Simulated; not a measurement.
**BPH (quartet): from Hartree-Fock to the top rungs, def2-QZVPP**

Aim: climb from Hartree-Fock through coupled cluster for BPH (quartet) at one geometry and basis, and see what each rung misses.

The runs use an electronic-structure code, Gaussian basis; def2-QZVPP, core rule «outside noble gas», up to 6 orbitals frozen.

To be run: UHF; ROHF; CCSD(T) on UHF.

### 1 What is computed

The geometry is a PBE0/def2-TZVP stationary point (not a proven minimum).

3 atoms, charge 0, spin multiplicity 4.

Atoms are counted from 1 here; the program's logs count them from 0.

Bond lengths: B1–P2 1.858 Å, P2–H3 1.442 Å. Angles: B1–P2–H3 101.3°.

Geometry (Å):

```xyz
3

B     0.0000    0.0866    1.3928
P     0.0000   -0.0729   -0.4582
H     0.0000    1.3116   -0.8601
```

In the tables R marks a restricted open-shell determinant and U an unrestricted one; energies count from the table's Hartree-Fock row.

### 2 UHF

Input file in.yaml:

```yaml
crystal:
  periodic: [false, false, false]
  atoms:
    - {symbol: B, position_ang: [0.000000, 0.086612, 1.392821]}
    - {symbol: P, position_ang: [0.000000, -0.072913, -0.458159]}
    - {symbol: H, position_ang: [0.000000, 1.311623, -0.860062]}
basis:
  gaussian: {orbitals: "def2-QZVPP.json"}
magnetization: {spin_polarized: true, initial_magnetization: 3}
hamiltonian: {xc: hf}
output: {orbitals: {seedname: orbitals}}
```

On the command line:

```
dft run in.yaml --threads 1 --pin off --events-out ev --progress --plain --max-ram 2393MiB
```

Log:

```text
Functional definition: HF
  name "HF"
  cite "Fock, Z. Phys. 61, 126 (1930) doi:10.1007/BF01340294"
  parent pbe
  exchange = exact_x
  correlation = 0
755 factors; their error is unknown
mean field evaluation 1: about -9954.1159 eV, gradient 8.4e0 eV
mean field evaluation 2: about -9955.2084 eV, gradient 4.4e0 eV
mean field evaluation 4: about -9955.8749 eV, gradient 1.3e0 eV
mean field evaluation 8: about -9955.9512 eV, gradient 1.3e-1 eV
mean field evaluation 16: about -9954.1868 eV, gradient 8.4e0 eV
mean field evaluation 32: about -9954.9079 eV, gradient 3.9e0 eV
mean field evaluation 64: about -9955.2084 eV, gradient 4.4e0 eV
mean field -9956.02282012 eV, -365.8770902049 hartree, gradient 1.0e-5 eV, S^2 3.768366; 2 other end points of the search recorded, 0 dependent functions left out
reference -9956.02282012 eV, -365.8770902049 hartree; 12, 9 occupied and 145, 148 virtual orbitals, 755 factors
Total energy: -9956.02282012 eV, -365.8770902049 hartree
```

Wall time 7.5 s (1 thread of Arm Neoverse V1, shared host); peak memory 0.3 GiB.

From the report: ⟨S²⟩ of the determinant 3.768 (pure quartet: 3.75).

### 3 ROHF

in.yaml: that of step 2 with these lines changed.

```diff
@@ -8,3 +8,3 @@
   gaussian: {orbitals: "def2-QZVPP.json"}
-magnetization: {spin_polarized: true, initial_magnetization: 3}
+magnetization: {spin_polarized: false, initial_magnetization: 3}
 hamiltonian: {xc: hf}
```

Launched as before.

Log:

```text
Functional definition: HF
  name "HF"
  cite "Fock, Z. Phys. 61, 126 (1930) doi:10.1007/BF01340294"
  parent pbe
  exchange = exact_x
  correlation = 0
755 factors; their error is unknown
mean field evaluation 1: about -9954.0906 eV, gradient 9.2e0 eV
mean field evaluation 2: about -9955.2352 eV, gradient 5.2e0 eV
mean field evaluation 4: about -9955.7933 eV, gradient 1.3e0 eV
mean field evaluation 8: about -9955.8217 eV, gradient 9.6e-2 eV
mean field evaluation 16: about -9955.8926 eV, gradient 1.9e-5 eV
mean field evaluation 32: about -9955.4212 eV, gradient 9.2e-1 eV
mean field evaluation 64: about -9955.8212 eV, gradient 1.8e-1 eV
mean field -9955.89260497 eV, -365.8723048861 hartree, gradient 2.2e-5 eV, S^2 3.750000; 2 other end points of the search recorded, 0 dependent functions left out
reference -9955.89260497 eV, -365.8723048861 hartree; 12, 9 occupied and 145, 148 virtual orbitals, 755 factors
Total energy: -9955.89260497 eV, -365.8723048861 hartree
```

It took 6.5 s on 1 thread of Arm Neoverse V1, shared host; peak memory 0.3 GiB.

### 4 CCSD(T) on UHF

in.yaml: that of step 3 with these lines changed.

```diff
@@ -8,4 +8,3 @@
   gaussian: {orbitals: "def2-QZVPP.json"}
-magnetization: {spin_polarized: false, initial_magnetization: 3}
-hamiltonian: {xc: hf}
-output: {orbitals: {seedname: orbitals}}
+magnetization: {spin_polarized: true, initial_magnetization: 3}
+correlation: {method: ccsd_t, electrons: outside_noble_gas}
```

On the command line:

```
dft run in.yaml --threads 4 --pin off --events-out ev --progress --plain --max-ram 9574MiB
```

Log, cut to the lines that bear on the results:

```text
Functional definition: HF
  name "HF"
  cite "Fock, Z. Phys. 61, 126 (1930) doi:10.1007/BF01340294"
  parent pbe
[...]
940 factors; integrals over basis functions are off by at most 1.1e-3 eV
[...]
mean field -9956.02287787 eV, -365.8770923272 hartree, gradient 2.0e-6 eV, S^2 3.768366; 11 other end points of the search recorded, 0 dependent functions left out
determinant -9956.02287787 eV, -365.8770923272 hartree, with singles and doubles -9961.97506326 eV, -366.0958311056 hartree
determinant -9955.40044911 eV, -365.8542184918 hartree, with singles and doubles -9961.21605241 eV, -366.0679379712 hartree
determinant -9954.25526249 eV, -365.8121336598 hartree, with singles and doubles -9960.24377205 eV, -366.0322073271 hartree
determinant -9953.15180074 eV, -365.7715821887 hartree, with singles and doubles -9958.96972861 eV, -365.9853870944 hartree
determinant -9952.72595172 eV, -365.7559325257 hartree, with singles and doubles -9958.30873019 eV, -365.9610958504 hartree
6 core orbitals not correlated: weight in the atoms' cores, before any rotation towards them, 1.000 or more for the frozen orbitals, at most 0.000 for the correlated occupied ones
reference -9956.02287787 eV, -365.8770923272 hartree; 6, 3 occupied and 145, 148 virtual orbitals, 940 factors
second order -4.99777867 eV of doubles, -0.00000000 eV of singles
cycle   1  -5.78715165 eV  change   -4.9e-1 eV  update   2.5e-2
[...]
cycle  10  -5.82229664 eV  change    6.6e-6 eV  update   1.0e-5
perturbative correction -0.29447386 eV, -0.0108217147 hartree
Total energy: -9962.13964837 eV, -366.1018794968 hartree
```

Run time: 16 s. Hardware: 4 threads of Arm Neoverse V1, shared host; peak memory 1.6 GiB.

From the report: ⟨S²⟩ of the determinant 3.768 (pure quartet: 3.75); correlation -6.1168 eV; T1 0.030; largest double amplitude 0.03.

### 5 The ladder

No level here is safe as a reference; UCCSD(T) serves as a yardstick only. 

Differences are taken before rounding.

```csv
method,energy from the lowest ROHF (kJ/mol),from UCCSD(T) (kJ/mol),time
ROHF,0.0,+602.7,
UHF,-12.6,+590.2,
UMP2,-494.8,+108.0,
UCCSD,-574.3,+28.4,
UCCSD(T),-602.7,0,16 s
```

### 6 Outcome

| quantity | value |
| --- | --- |
| UCCSD(T) from the ROHF energy | -6.2470 eV |
| UMP2 from UCCSD(T) | +108.0 kJ/mol |
